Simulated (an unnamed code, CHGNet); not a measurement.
Enthalpy of formation of tetradymite Bi₂Se₃: levels of theory against measurement

Reference value: -0.291 ± 0.007 eV/atom (measured, 298 K, copied from a table, unchecked, no zero-point or thermal correction; as tabulated in Wang et al. (2021), doi:10.1038/s41598-021-94550-5).

| level (code) | value (eV/atom) | difference (eV/atom) |
|---|---|---|
| CHGNet-r²SCAN (CHGNet) | -0.452 | -0.161 |
| LDA (unnamed code) | -0.366 | -0.075 |
| PBE (unnamed code) | -0.392 | -0.101 |
| PBEsol (unnamed code) | -0.379 | -0.088 |
| PBE-D3(BJ) (unnamed code) | -0.402 | -0.111 |
| PBE-D4 (unnamed code) | -0.403 | -0.112 |
| rVV10 (unnamed code) | -0.385 | -0.094 |
| r²SCAN (unnamed code) | -0.431 | -0.140 |
| r²SCAN-D4 (unnamed code) | -0.440 | -0.149 |
| r²SCAN+rVV10 (unnamed code) | -0.439 | -0.148 |
| HSE06 (unnamed code) | -0.388 | -0.097 |

Of these levels LDA (-0.075 eV/atom) comes nearest. Farthest off: CHGNet-r²SCAN (-0.161 eV/atom), r²SCAN-D4 (-0.149 eV/atom), r²SCAN+rVV10 (-0.148 eV/atom). All 11 levels lie below the reference.

The measured value isn't corrected to a static lattice, so vibrations enter the comparison.  Density-functional levels without +SOC have no spin–orbit coupling, which shifts binding energies of heavy elements. LDA, PBE, PBEsol, r²SCAN, HSE06: the cell comes from a level without a dispersion term, which matters for the spacing of layers, chains or molecules. Each level is taken at its own relaxed cell. The unnamed code's density-functional and Hartree–Fock values are scalar-relativistic unless marked +SOC, with PAW data made under PBE.

Machine-learned potentials (CHGNet-r²SCAN) are trained on DFT data, which may include these solids.

Differences are worked out from the printed values.

The unnamed code is a first-principles code.
